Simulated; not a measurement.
BiClO (P4/nmm): measured values beside static-lattice DFT from the program (plane waves, PAW), each functional on its own relaxed cell.

Basis and source of the measured values:
- gap: optical gap; temperature not stated; as given in Zhao Ran, Xinjiang Wang, Yuwei Li et al., npj Computational Materials (2018), arXiv:1808.07618
- ΔH_f: room temperature; 298 K; as given in CRC Handbook of Chemistry and Physics, Standard Thermodynamic Properties of Chemical Substances

```json
[
 {"quantity": "gap (eV)", "measured": "[?]", "LDA": "2.54", "r²SCAN": "2.99", "r²SCAN+D4": "3.01"},
 {"quantity": "ΔH_f (eV/atom)", "measured": "[?]", "LDA": "-1.35", "r²SCAN": "-1.36", "r²SCAN+D4": "-1.40"}
]
```

Problem. Some entries are withheld; supply them.

Solution. 
- gap (eV), measured: 3.32
- ΔH_f (eV/atom), measured: -1.27

Where the basis is not the static lattice, differences also hold thermal and zero-point effects, which the calculations leave out.

Standing as an ambient phase not checked: BiClO, P4/nmm (Bi on 2c, Cl on 2c, O on 2a). Weakly bound layers, chains or molecules computed without a dispersion correction, so cells and soft constants are ill determined: BiClO, P4/nmm (Bi on 2c, Cl on 2c, O on 2a) with LDA; BiClO, P4/nmm (Bi on 2c, Cl on 2c, O on 2a) with r²SCAN. All cells were relaxed under the symmetry of their starts (and spin orders); stability against distortions was not tested throughout. Spin–orbit coupling is left out wherever it is not named.

Potentials: the later of the program's two PAW sets.

The program is a plane-wave DFT code.

Formation energies count from the lowest solids of the elements computed at the same level, not from gases.
